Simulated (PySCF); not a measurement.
**HOF: NMR shifts and spin-spin couplings**

What NMR shifts and spin-spin couplings should HOF (`OF`) show?

Computed with PySCF 2.14.0, with density-fitted response routines of our own, on a single molecule in the gas phase. Atoms count from 0, in the outputs and in this text.

## Step 1: The molecule as given

3 atoms, charge 0, multiplicity 1; geometry from: GFN2-xTB.

Bonds of the start (Å): O0–F1 1.39, O0–H2 0.97.

## Step 2: NMR shieldings: PBE0/pcSseg-1

What the job is given:

```
{"job": {"kind": "nmr", "xc": "PBE0", "basis": "pcSseg-1"}, "charge": 0, "multiplicity": 1}
O     -0.192174     0.463719    -0.002203
F      1.027498    -0.192510    -0.011552
H     -0.823843    -0.273748     0.001202
```

With the program's defaults for keys left out, this is: GIAO PBE0/pcSseg-1 NMR shielding, non-relativistic, gas phase.

**Question.** This job is followed by: B3LYP/pcJ-1 indirect spin-spin coupling, non-relativistic, gas phase. What will the session give for the following? 1H shifts against TMS (PBE0/pcSseg-1); 17O shifts against H2O (PBE0/pcSseg-1); 19F shifts against CFCl3 (PBE0/pcSseg-1); largest coupling of the table (B3LYP/pcJ-1).

As calculated:

```
                                   quantity                     value
      1H shifts against TMS (PBE0/pcSseg-1)                  9.88 ppm
     17O shifts against H2O (PBE0/pcSseg-1)                 384.4 ppm
   19F shifts against CFCl3 (PBE0/pcSseg-1)                 -53.8 ppm
   measured, and computed on the same scale      H2 δ 12.10, 9.64 ppm
largest coupling of the table (B3LYP/pcJ-1)  1J(O,F) O0–F1, -513.6 Hz
```

What this shows: At PBE0/pcSseg-1: Shielding is most anisotropic at O0 (span 721 ppm, paramagnetic term -427 ppm). The one measured 1H shift is missed by -2.46 ppm (computed less measured, unscaled). Vibration and temperature are missing from the calculation, so part of the miss against the measured shifts is not the functional's. In the run at B3LYP/pcJ-1, the largest coupling of the table is O0–F1, -513.6 Hz, of which the Fermi-contact term gives 206.9 Hz.

**Sources of the measured values.**

T. W. Keal, PhD thesis, Durham 2005 reports, for the gas: 1H shift of H2 against CH4 12.1 ppm.

Wall time of the runs with 3 atoms in the input: B3LYP/pcJ-1 indirect spin-spin coupling, 0.8 s; PBE0/pcSseg-1 NMR shielding, 1.1 s. They ran on one thread (processor not recorded). The times give a sense of scale, and aren't a controlled comparison.
